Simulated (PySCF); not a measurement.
# ethyl vinyl ether (C4H8O): NMR shifts, electronic excitations and K edges in gas and solvents

Aim: compute the NMR shifts, electronic excitations and K edges of ethyl vinyl ether (C4H8O) (`C=COCC`), and see what a dielectric continuum does where one was used.

Computed with PySCF 2.14.0, with density-fitted response routines of our own, on a single molecule, in the gas phase or a continuum. Atoms count from 0, in the outputs and in this text.

**What was measured.**

Pretsch, Buehlmann, Badertscher, Structure Determination of Organic Compounds, 4th ed. (2009) reports, for a solution: 1H shift of H8, H9 against TMS 3.66 ppm; 1H shift of H10, H11, H12 against TMS 1.21 ppm.

Muller, Mokrushina, Arlt, J. Chem. Eng. Data 57 (2012) 1231, supporting information reports: dipole moment (phase not stated) 1.27 D.

The results are compared with them further down.

### Step 1. The starting structure

13 atoms, charge 0, multiplicity 1; geometry from: GFN2-xTB.

Bonds of the start (Å): C0–C1 1.32, C1–O2 1.35, O2–C3 1.42, C3–C4 1.52, C0–H5 1.07, C0–H6 1.07, C1–H7 1.08, C3–H8 1.10, C3–H9 1.10, C4–H10 1.09, C4–H11 1.09, C4–H12 1.09.

### Step 2. Relaxing the molecule at PBE0-D3(BJ)/def2-SVP

Job settings and geometry (Å):

```
{"job": {"xc": "PBE0", "basis": "def2-SVP", "d3": "d3bj", "grid": 1, "kind": "geom"}, "charge": 0, "multiplicity": 1}
C      1.954080    -0.517689    -0.978980
C      1.507193    -0.670862     0.257935
O      0.305923    -0.330537     0.773597
C     -0.634758     0.276073    -0.092129
C     -1.894739     0.566116     0.707521
H      2.944262    -0.844221    -1.234548
H      1.374864    -0.074831    -1.768737
H      2.116210    -1.119327     1.032060
H     -0.217003     1.207177    -0.499965
H     -0.858001    -0.399889    -0.929316
H     -2.638822     1.034404     0.069395
H     -1.663249     1.231794     1.534530
H     -2.300349    -0.357722     1.110910
```

The log of the run:

```text
step   0  E = -231.99268357  max force = 0.014692
step   1  E = -231.99406930  max force = 0.002309
step   2  E = -231.99407643  max force = 0.000522
step   3  E = -231.99406534  max force = 0.001846
step   4  E = -231.99408301  max force = 0.000169
optimisation converged
```

It took 24 s on 1 thread, shared host.

Along the way:

```tsv
step	energy from step 0 (eV)	largest force component (eV/Å)
0	0.0000	0.7555
1	-0.0377	0.1187
2	-0.0379	0.0268
3	-0.0376	0.0949
4	-0.0381	0.0087
```

Close pairs (by a distance rule), those that changed most:

```tsv
bond	before (Å)	after (Å)	change (Å)
C0–H5	1.073	1.090	+0.017
C0–H6	1.075	1.091	+0.016
C0–C1	1.324	1.339	+0.015
C4–H10	1.086	1.100	+0.013
C4–H11	1.087	1.100	+0.013
C4–H12	1.087	1.100	+0.013
C3–C4	1.520	1.508	-0.012
C1–H7	1.082	1.095	+0.012
```

The final coordinates are the input of the step that follows.

```tsv
at the end point	value
point group (found at 0.08 Å tolerance)	Cs
rotational constants (GHz, main isotopes)	16.646, 2.817, 2.485
dipole moment (D)	0.97
```

### Step 3. NMR shieldings: PBE0/pcSseg-1 in acetone

Job settings and geometry (Å):

```
{"job": {"kind": "nmr", "xc": "PBE0", "basis": "pcSseg-1", "solvent": "acetone", "pop": true}, "charge": 0, "multiplicity": 1}
C      2.093303    -0.457263    -0.847294
C      1.649028    -0.602648     0.407006
O      0.458639    -0.250167     0.912550
C     -0.471806     0.353093     0.043284
C     -1.729507     0.646779     0.821485
H      3.098048    -0.802102    -1.092735
H      1.502679    -0.008517    -1.647036
H      2.271118    -1.057866     1.184065
H     -0.038174     1.279400    -0.379273
H     -0.678672    -0.324144    -0.807122
H     -2.479815     1.120621     0.171979
H     -1.517267     1.325182     1.660724
H     -2.158215    -0.280012     1.230001
```

With the program's defaults for keys left out, this is: GIAO PBE0/pcSseg-1 NMR shielding, non-relativistic, IEF-PCM acetone.

The log of the run:

```text
coarse grid: 10392 points
cycle   1  E = -232.0395119280  dE =  4.829e-01  |g| = 5.079e-01  |ddm| = 2.978e+00
cycle   2  E = -232.0174475078  dE =  2.206e-02  |g| = 6.290e-01  |ddm| = 7.588e-01
cycle   3  E = -232.0912982404  dE = -7.385e-02  |g| = 8.202e-02  |ddm| = 4.412e-01
cycle   4  E = -232.0924059837  dE = -1.108e-03  |g| = 3.009e-02  |ddm| = 6.355e-02
cycle   5  E = -232.0925913273  dE = -1.853e-04  |g| = 9.518e-03  |ddm| = 2.573e-02
cycle   6  E = -232.0926119994  dE = -2.067e-05  |g| = 2.601e-03  |ddm| = 8.266e-03
cycle   7  E = -232.0926135891  dE = -1.590e-06  |g| = 2.725e-04  |ddm| = 1.855e-03
final grid: 99016 points
cycle   8  E = -232.1339782028  dE = -3.015e-05  |g| = 1.086e-02  |ddm| = 2.882e-02
cycle   9  E = -232.1339548508  dE =  2.335e-05  |g| = 1.586e-02  |ddm| = 1.513e-02
cycle  10  E = -232.1340011123  dE = -4.626e-05  |g| = 1.747e-03  |ddm| = 9.494e-03
cycle  11  E = -232.1340018102  dE = -6.980e-07  |g| = 1.683e-04  |ddm| = 1.447e-03
cycle  12  E = -232.1340018139  dE = -3.672e-09  |g| = 1.173e-04  |ddm| = 1.980e-04
cycle  13  E = -232.1340018172  dE = -3.347e-09  |g| = 1.849e-05  |ddm| = 8.904e-05
cycle  14  E = -232.1340018173  dE = -6.645e-11  |g| = 6.537e-06  |ddm| = 1.555e-05
converged SCF energy = -232.1340018173

GIAO shielding tensors (ppm)
atom      isotropic    diamagn.    paramagn.     s11        s22        s33       span
  0 C       97.723     258.840    -161.117      5.607    114.662    172.900    167.293
  1 C       24.495     249.606    -225.111    -86.958     55.655    104.787    191.745
  2 O      188.463     399.309    -210.846     74.007    214.230    277.150    203.143
  3 C      121.788     249.686    -127.899    101.668    102.515    161.180     59.512
  4 C      168.858     246.323     -77.466    155.096    167.239    184.237     29.141
  5 H       27.093      28.573      -1.480     25.683     25.798     29.798      4.115
  6 H       27.042      32.731      -5.690     24.697     24.741     31.688      6.991
  7 H       24.491      28.824      -4.333     21.131     25.520     26.823      5.692
  8 H       27.714      32.485      -4.771     23.518     28.157     31.467      7.949
  9 H       27.709      32.923      -5.214     23.491     28.232     31.403      7.912
 10 H       29.958      28.092       1.866     25.863     27.393     36.618     10.755
 11 H       29.824      28.730       1.094     26.089     27.731     35.652      9.563
 12 H       29.828      29.024       0.804     26.093     27.737     35.656      9.563
```

Run time: 13 s. Hardware: 1 thread, shared host.

Shifts follow as δ = σ(reference) − σ, with reference shieldings (ppm) from runs at the same level and on the same kind of geometry: 1H TMS 31.24, 13C TMS 185.4, 17O H2O 342.8. The references are single molecules in the same continuum, so shifts against H2O, NH3, PH3, H3PO4 or CFCl3 are not on the usual liquid scales and can be off by tens of ppm. Atoms listed in one row are averaged.

```tsv
atoms	environment	σ (ppm)	δ (ppm)	measured
C1	alkene carbon bearing oxygen	24.5	160.9	–
C0	β carbon of an enol-ether or enamine type C=C	97.7	87.7	–
C3	sp3 CH2 bonded to O	121.8	63.6	–
C4	methyl carbon	168.9	16.6	–
H7	hydrogen on an alkene carbon bearing oxygen	24.49	6.75	–
H6	hydrogen on a β carbon of an enol-ether or enamine type C=C	27.04	4.20	–
H5	hydrogen on a β carbon of an enol-ether or enamine type C=C	27.09	4.15	–
H8, H9	hydrogen on an sp3 CH2 bonded to O	27.71	3.53	3.66
H10, H11, H12	hydrogen on a methyl carbon	29.87	1.37	1.21
O2	ether oxygen	188.5	154.3	–
```

Measured data from: solution, not stated per compound (mostly CDCl3 or CCl4); Pretsch, Buehlmann, Badertscher, Structure Determination of Organic Compounds, 4th ed. (2009), against TMS.

Charges from the same density, by scheme (e):

```tsv
atoms	Mulliken	IAO	Hirshfeld	ESP fit
C0	-0.35	-0.45	-0.17	-0.66
C1	0.10	0.06	0.02	0.10
O2	-0.47	-0.34	-0.11	-0.38
C3	-0.03	-0.05	0.01	0.47
C4	-0.28	-0.42	-0.12	-0.60
```

Mayer bond orders: C0–C1 1.87, C1–O2 1.07, O2–C3 0.86, C3–C4 1.07.

### Step 4. NMR shieldings: PBE0/pcSseg-1 in chloroform

Same as in step 3 but for these lines:

```diff
@@ -1,2 +1,2 @@
-{"job": {"kind": "nmr", "xc": "PBE0", "basis": "pcSseg-1", "solvent": "acetone", "pop": true}, "charge": 0, "multiplicity": 1}
+{"job": {"kind": "nmr", "xc": "PBE0", "basis": "pcSseg-1", "solvent": "chloroform", "pop": false}, "charge": 0, "multiplicity": 1}
 C      2.093303    -0.457263    -0.847294
```

With the program's defaults for keys left out, this is: GIAO PBE0/pcSseg-1 NMR shielding, non-relativistic, IEF-PCM chloroform.

The log of the run:

```text
coarse grid: 10392 points
cycle   1  E = -232.0377413217  dE =  4.846e-01  |g| = 5.100e-01  |ddm| = 2.978e+00
cycle   2  E = -232.0144051038  dE =  2.334e-02  |g| = 6.362e-01  |ddm| = 7.776e-01
cycle   3  E = -232.0900257454  dE = -7.562e-02  |g| = 8.448e-02  |ddm| = 4.548e-01
cycle   4  E = -232.0911988404  dE = -1.173e-03  |g| = 3.115e-02  |ddm| = 6.633e-02
cycle   5  E = -232.0913974251  dE = -1.986e-04  |g| = 1.015e-02  |ddm| = 2.737e-02
cycle   6  E = -232.0914213749  dE = -2.395e-05  |g| = 2.605e-03  |ddm| = 8.879e-03
cycle   7  E = -232.0914229701  dE = -1.595e-06  |g| = 2.777e-04  |ddm| = 1.871e-03
final grid: 99016 points
cycle   8  E = -232.1327975700  dE = -3.008e-05  |g| = 1.087e-02  |ddm| = 2.887e-02
cycle   9  E = -232.1327738342  dE =  2.374e-05  |g| = 1.591e-02  |ddm| = 1.518e-02
cycle  10  E = -232.1328204284  dE = -4.659e-05  |g| = 1.814e-03  |ddm| = 9.637e-03
cycle  11  E = -232.1328211878  dE = -7.595e-07  |g| = 1.798e-04  |ddm| = 1.533e-03
cycle  12  E = -232.1328211921  dE = -4.291e-09  |g| = 1.227e-04  |ddm| = 2.077e-04
cycle  13  E = -232.1328211958  dE = -3.661e-09  |g| = 1.885e-05  |ddm| = 9.263e-05
cycle  14  E = -232.1328211959  dE = -7.219e-11  |g| = 6.728e-06  |ddm| = 1.618e-05
converged SCF energy = -232.1328211959

GIAO shielding tensors (ppm)
atom      isotropic    diamagn.    paramagn.     s11        s22        s33       span
  0 C       97.774     258.761    -160.987      5.883    114.836    172.602    166.720
  1 C       24.620     249.506    -224.887    -86.788     55.954    104.693    191.481
  2 O      188.136     399.065    -210.929     73.723    214.162    276.524    202.802
  3 C      121.928     249.645    -127.717    101.963    102.717    161.104     59.141
  4 C      168.717     246.207     -77.490    154.985    167.132    184.034     29.048
  5 H       27.140      28.596      -1.455     25.735     25.837     29.849      4.115
  6 H       27.107      32.812      -5.705     24.742     24.822     31.758      7.016
  7 H       24.529      28.863      -4.333     21.182     25.535     26.871      5.689
  8 H       27.759      32.522      -4.763     23.586     28.196     31.494      7.907
  9 H       27.754      32.962      -5.208     23.560     28.272     31.429      7.869
 10 H       30.029      28.152       1.878     25.951     27.485     36.652     10.701
 11 H       29.805      28.701       1.104     26.068     27.716     35.630      9.562
 12 H       29.809      28.993       0.817     26.072     27.722     35.634      9.562
```

It took 12 s on 1 thread, shared host.

This run: δ C1 160.5, C0 87.4, C3 63.2, C4 16.4, H7 6.72, H6 4.14 ppm.

### Step 5. NMR shieldings: WP04/pcSseg-1 in chloroform

Same as in step 4 but for these lines:

```diff
@@ -1,2 +1,2 @@
-{"job": {"kind": "nmr", "xc": "PBE0", "basis": "pcSseg-1", "solvent": "chloroform", "pop": false}, "charge": 0, "multiplicity": 1}
+{"job": {"kind": "nmr", "xc": "WP04", "basis": "pcSseg-1", "solvent": "chloroform", "pop": false}, "charge": 0, "multiplicity": 1}
 C      2.093303    -0.457263    -0.847294
```

Level: GIAO WP04/pcSseg-1 NMR shielding, non-relativistic, IEF-PCM chloroform.

The log of the run:

```text
coarse grid: 10392 points
cycle   1  E = -237.7830787373  dE =  4.143e-01  |g| = 8.393e-01  |ddm| = 3.072e+00
cycle   2  E = -237.6224819510  dE =  1.606e-01  |g| = 1.238e+00  |ddm| = 1.454e+00
cycle   3  E = -237.9123675100  dE = -2.899e-01  |g| = 2.244e-01  |ddm| = 1.011e+00
cycle   4  E = -237.9221162585  dE = -9.749e-03  |g| = 5.908e-02  |ddm| = 1.708e-01
cycle   5  E = -237.9227258426  dE = -6.096e-04  |g| = 3.140e-02  |ddm| = 5.573e-02
cycle   6  E = -237.9229748033  dE = -2.490e-04  |g| = 4.677e-03  |ddm| = 2.498e-02
cycle   7  E = -237.9229798459  dE = -5.043e-06  |g| = 8.308e-04  |ddm| = 3.288e-03
final grid: 99016 points
cycle   8  E = -237.9836062719  dE = -5.288e-05  |g| = 1.016e-02  |ddm| = 3.435e-02
cycle   9  E = -237.9835780564  dE =  2.822e-05  |g| = 1.593e-02  |ddm| = 1.485e-02
cycle  10  E = -237.9836269182  dE = -4.886e-05  |g| = 2.492e-03  |ddm| = 9.746e-03
cycle  11  E = -237.9836283058  dE = -1.388e-06  |g| = 2.632e-04  |ddm| = 1.980e-03
cycle  12  E = -237.9836283120  dE = -6.207e-09  |g| = 2.092e-04  |ddm| = 3.062e-04
cycle  13  E = -237.9836283227  dE = -1.069e-08  |g| = 3.061e-05  |ddm| = 1.476e-04
cycle  14  E = -237.9836283229  dE = -1.915e-10  |g| = 1.128e-05  |ddm| = 2.656e-05
converged SCF energy = -237.9836283229

GIAO shielding tensors (ppm)
atom      isotropic    diamagn.    paramagn.     s11        s22        s33       span
  0 C       84.465     258.900    -174.435     -8.076    101.345    160.127    168.203
  1 C       13.695     250.361    -236.666    -97.080     45.257     92.908    189.988
  2 O      180.540     401.566    -221.026     75.826    206.179    259.614    183.788
  3 C      107.145     250.632    -143.487     84.763     88.971    147.701     62.939
  4 C      155.069     246.869     -91.800    141.918    152.988    170.301     28.382
  5 H       27.610      28.528      -0.918     26.373     26.462     29.995      3.622
  6 H       27.574      33.822      -6.248     25.319     25.416     31.988      6.669
  7 H       25.180      29.229      -4.049     22.090     25.909     27.540      5.450
  8 H       28.097      33.414      -5.317     24.194     28.566     31.531      7.338
  9 H       28.094      34.072      -5.979     24.167     28.637     31.476      7.308
 10 H       30.382      28.441       1.941     26.707     28.005     36.435      9.728
 11 H       30.123      29.122       1.001     26.720     28.283     35.367      8.647
 12 H       30.127      29.588       0.539     26.723     28.288     35.369      8.646
```

Wall time 12 s (1 thread, shared host).

Key values: δ C1 159.4, C0 88.7, C3 66.0, C4 18.0, H7 6.37, H6 3.97 ppm.

### Step 6. Shielding tensors: wB97X-D/pcSseg-1 in chloroform

Same as in step 5 but for these lines:

```diff
@@ -1,2 +1,2 @@
-{"job": {"kind": "nmr", "xc": "WP04", "basis": "pcSseg-1", "solvent": "chloroform", "pop": false}, "charge": 0, "multiplicity": 1}
+{"job": {"kind": "nmr", "xc": "wB97X-D", "basis": "pcSseg-1", "solvent": "chloroform", "pop": false}, "charge": 0, "multiplicity": 1}
 C      2.093303    -0.457263    -0.847294
```

Method: GIAO wB97X-D/pcSseg-1 NMR shielding, non-relativistic, IEF-PCM chloroform.

The log of the run:

```text
coarse grid: 10392 points
cycle   1  E = -232.2366633191  dE =  6.227e-01  |g| = 5.161e-01  |ddm| = 2.950e+00
cycle   2  E = -232.2418026506  dE = -5.139e-03  |g| = 5.353e-01  |ddm| = 5.832e-01
cycle   3  E = -232.2882002748  dE = -4.640e-02  |g| = 6.036e-02  |ddm| = 3.019e-01
cycle   4  E = -232.2888013242  dE = -6.010e-04  |g| = 2.683e-02  |ddm| = 4.901e-02
cycle   5  E = -232.2889680086  dE = -1.667e-04  |g| = 5.776e-03  |ddm| = 2.295e-02
cycle   6  E = -232.2889762706  dE = -8.262e-06  |g| = 1.483e-03  |ddm| = 5.612e-03
final grid: 99016 points
cycle   7  E = -232.3317729667  dE = -1.300e-04  |g| = 4.015e-03  |ddm| = 3.361e-02
cycle   8  E = -232.3317751828  dE = -2.216e-06  |g| = 3.322e-03  |ddm| = 6.768e-03
cycle   9  E = -232.3317775398  dE = -2.357e-06  |g| = 6.176e-04  |ddm| = 2.436e-03
cycle  10  E = -232.3317776236  dE = -8.377e-08  |g| = 3.445e-04  |ddm| = 9.276e-04
cycle  11  E = -232.3317776468  dE = -2.324e-08  |g| = 4.983e-05  |ddm| = 2.848e-04
cycle  12  E = -232.3317776476  dE = -7.173e-10  |g| = 2.039e-05  |ddm| = 9.293e-05
converged SCF energy = -232.3317776476

GIAO shielding tensors (ppm)
atom      isotropic    diamagn.    paramagn.     s11        s22        s33       span
  0 C       97.175     258.728    -161.554      3.805    115.443    172.275    168.470
  1 C       23.399     249.602    -226.203    -90.732     55.822    105.108    195.840
  2 O      196.169     399.705    -203.536     85.168    222.980    280.360    195.191
  3 C      122.079     249.619    -127.539    101.612    102.917    161.710     60.098
  4 C      168.458     245.926     -77.468    154.678    167.155    183.542     28.865
  5 H       27.255      28.667      -1.411     25.853     25.918     29.994      4.141
  6 H       27.215      32.964      -5.749     24.809     24.947     31.888      7.079
  7 H       24.658      28.945      -4.287     21.339     25.627     27.008      5.669
  8 H       27.908      32.745      -4.836     23.759     28.328     31.638      7.879
  9 H       27.903      33.203      -5.299     23.732     28.402     31.575      7.843
 10 H       30.149      28.217       1.932     26.074     27.589     36.785     10.711
 11 H       29.902      28.772       1.130     26.161     27.845     35.700      9.539
 12 H       29.906      29.075       0.831     26.164     27.850     35.705      9.541
```

Wall time 14 s (1 thread, shared host).

Key values: δ C1 161.9, C0 88.1, C3 63.2, C4 16.8, H7 6.70, H6 4.15 ppm.

### Step 7. TDDFT and polarisability: CAM-B3LYP/def2-SVPD

Same as in step 6 but for these lines:

```diff
@@ -1,2 +1,2 @@
-{"job": {"kind": "nmr", "xc": "wB97X-D", "basis": "pcSseg-1", "solvent": "chloroform", "pop": false}, "charge": 0, "multiplicity": 1}
+{"job": {"kind": "uv", "xc": "CAM-B3LYP", "basis": "def2-SVPD", "dynamic": true, "nstates": 6, "ntriplets": 0}, "charge": 0, "multiplicity": 1}
 C      2.093303    -0.457263    -0.847294
```

Method: TDDFT CAM-B3LYP/def2-SVPD, vertical, gas phase, core orbitals frozen in the response.

The log of the run:

```text
coarse grid: 10392 points
cycle   1  E = -232.0519840492  dE =  5.554e-01  |g| = 5.015e-01  |ddm| = 5.091e+00
cycle   2  E = -232.0447472913  dE =  7.237e-03  |g| = 5.752e-01  |ddm| = 1.010e+00
cycle   3  E = -232.1033518661  dE = -5.860e-02  |g| = 7.333e-02  |ddm| = 4.832e-01
cycle   4  E = -232.1041919485  dE = -8.401e-04  |g| = 3.323e-02  |ddm| = 9.893e-02
cycle   5  E = -232.1044509487  dE = -2.590e-04  |g| = 8.137e-03  |ddm| = 4.666e-02
cycle   6  E = -232.1044664510  dE = -1.550e-05  |g| = 2.082e-03  |ddm| = 1.175e-02
cycle   7  E = -232.1044675683  dE = -1.117e-06  |g| = 3.122e-04  |ddm| = 3.352e-03
final grid: 99016 points
cycle   8  E = -232.1561121129  dE = -3.001e-05  |g| = 3.109e-03  |ddm| = 6.794e-02
cycle   9  E = -232.1561125996  dE = -4.866e-07  |g| = 3.000e-03  |ddm| = 9.972e-03
cycle  10  E = -232.1561145086  dE = -1.909e-06  |g| = 5.137e-04  |ddm| = 3.262e-03
cycle  11  E = -232.1561145539  dE = -4.533e-08  |g| = 1.800e-04  |ddm| = 6.850e-04
cycle  12  E = -232.1561145613  dE = -7.403e-09  |g| = 2.974e-05  |ddm| = 2.932e-04
cycle  13  E = -232.1561145616  dE = -2.211e-10  |g| = 7.860e-06  |ddm| = 4.831e-05
converged SCF energy = -232.1561145616

Static polarisability (au): isotropic 56.076, principal 44.606 53.867 69.754

Singlet excitations
state   eV       nm        f      main configurations
  1   6.5607    189.0   0.05322   H->L 0.68, H->L+2 0.28
  2   6.9889    177.4   0.00312   H->L+3 0.83, H->L 0.08
  3   7.1172    174.2   0.32855   H->L+1 0.95
  4   7.4056    167.4   0.00294   H->L+2 0.53, H->L 0.16, H->L+4 0.13
  5   8.1514    152.1   0.01634   H->L+5 0.90
  6   8.1843    151.5   0.01217   H->L+6 0.73, H->L+8 0.16
```

Run time: 24 s. Hardware: 1 thread, shared host.

The orbitals next to the gap, with their largest atomic shares:

```tsv
orbital	eV	atoms
HOMO−3	-11.96	C0 20 %, C4 14 %, C1 14 %
HOMO−2	-10.98	O2 43 %, C3 16 %, C1 10 %
HOMO−1	-10.86	C3 23 %, O2 16 %, C4 13 %
HOMO	-8.05	C0 37 %, O2 25 %, C1 23 %
LUMO	1.41	C4 20 %, C3 18 %, C0 10 %
LUMO+1	1.96	C1 34 %, C0 32 %, O2 12 %
LUMO+2	1.96	C0 21 %, C4 14 %, H5 13 %
```

With each of the 6 states as a Gaussian band of 0.4 eV half-width at 1/e, the curve within the window shown has maxima at 174 nm (ε 14,000), 152 nm (ε 1,200) L/(mol cm). Beyond the last state computed it falls off for lack of states. The curve at chosen wavelengths:

(nm, ε (L/mol/cm)): (146, 612), (148, 890), (151, 1153), (153, 1158), (156, 1054), (158, 1141), (161, 2024), (163, 3362), (166, 6517), (168, 9031), (170, 11369), (173, 13558), (175, 13768), (178, 12358), (180, 10705), (183, 8008), (185, 6411), (187, 5092), (190, 3608), (192, 2870), (195, 2008), (197, 1550), (200, 1002), (202, 723), (205, 417), (207, 278)

Ground-state properties from the same run:

```tsv
property	computed	measured
dipole moment (D)	1.02	1.27
polarisability (Å³)	8.31	–
HOMO–LUMO gap (eV)	9.46	–
−ε(HOMO) (eV)	8.05	–
C6 with itself (au)	1329	–
```

Measured: unstated (gas or solution; conformer average); Muller, Mokrushina, Arlt, J. Chem. Eng. Data 57 (2012) 1231, supporting information.

### Step 8. TDDFT and polarisability: CAM-B3LYP/def2-SVPD in acetone

Same as in step 7 but for these lines:

```diff
@@ -1,2 +1,2 @@
-{"job": {"kind": "uv", "xc": "CAM-B3LYP", "basis": "def2-SVPD", "dynamic": true, "nstates": 6, "ntriplets": 0}, "charge": 0, "multiplicity": 1}
+{"job": {"kind": "uv", "xc": "CAM-B3LYP", "basis": "def2-SVPD", "solvent": "acetone", "nstates": 6, "ntriplets": 0}, "charge": 0, "multiplicity": 1}
 C      2.093303    -0.457263    -0.847294
```

With the program's defaults for keys left out, this is: TDDFT CAM-B3LYP/def2-SVPD, vertical, IEF-PCM acetone (non-equilibrium linear response), core orbitals frozen in the response.

The log of the run:

```text
coarse grid: 10392 points
cycle   1  E = -232.0586468746  dE =  5.491e-01  |g| = 4.928e-01  |ddm| = 5.090e+00
cycle   2  E = -232.0544856903  dE =  4.161e-03  |g| = 5.512e-01  |ddm| = 9.790e-01
cycle   3  E = -232.1080669733  dE = -5.358e-02  |g| = 6.604e-02  |ddm| = 4.594e-01
cycle   4  E = -232.1087565481  dE = -6.896e-04  |g| = 2.992e-02  |ddm| = 9.187e-02
cycle   5  E = -232.1089651402  dE = -2.086e-04  |g| = 6.579e-03  |ddm| = 4.097e-02
cycle   6  E = -232.1089750918  dE = -9.952e-06  |g| = 1.853e-03  |ddm| = 9.760e-03
final grid: 99016 points
cycle   7  E = -232.1605898427  dE = -2.904e-05  |g| = 3.329e-03  |ddm| = 6.763e-02
cycle   8  E = -232.1605895623  dE =  2.804e-07  |g| = 3.699e-03  |ddm| = 1.048e-02
cycle   9  E = -232.1605924076  dE = -2.845e-06  |g| = 4.684e-04  |ddm| = 3.668e-03
cycle  10  E = -232.1605924478  dE = -4.020e-08  |g| = 1.675e-04  |ddm| = 6.631e-04
cycle  11  E = -232.1605924540  dE = -6.206e-09  |g| = 3.340e-05  |ddm| = 2.975e-04
cycle  12  E = -232.1605924542  dE = -2.561e-10  |g| = 7.249e-06  |ddm| = 5.071e-05
converged SCF energy = -232.1605924542

Static polarisability (au): isotropic 73.042, principal 60.366 71.079 87.681

Singlet excitations
state   eV       nm        f      main configurations
  1   6.6224    187.2   0.06486   H->L 0.77, H->L+2 0.20
  2   6.9741    177.8   0.39575   H->L+1 0.96
  3   7.1970    172.3   0.01575   H->L+3 0.89
  4   7.5766    163.6   0.00307   H->L+2 0.58, H->L+5 0.14, H->L 0.12
  5   8.2367    150.5   0.01345   H->L+4 0.93
  6   8.3550    148.4   0.01574   H->L+6 0.75, H->L+8 0.12
```

Run time: 21 s. Hardware: 1 thread, shared host.

In short: HOMO -8.12 eV, LUMO 1.55 eV; lowest singlet 6.62 eV.

(Continued in part 2 of 2.)
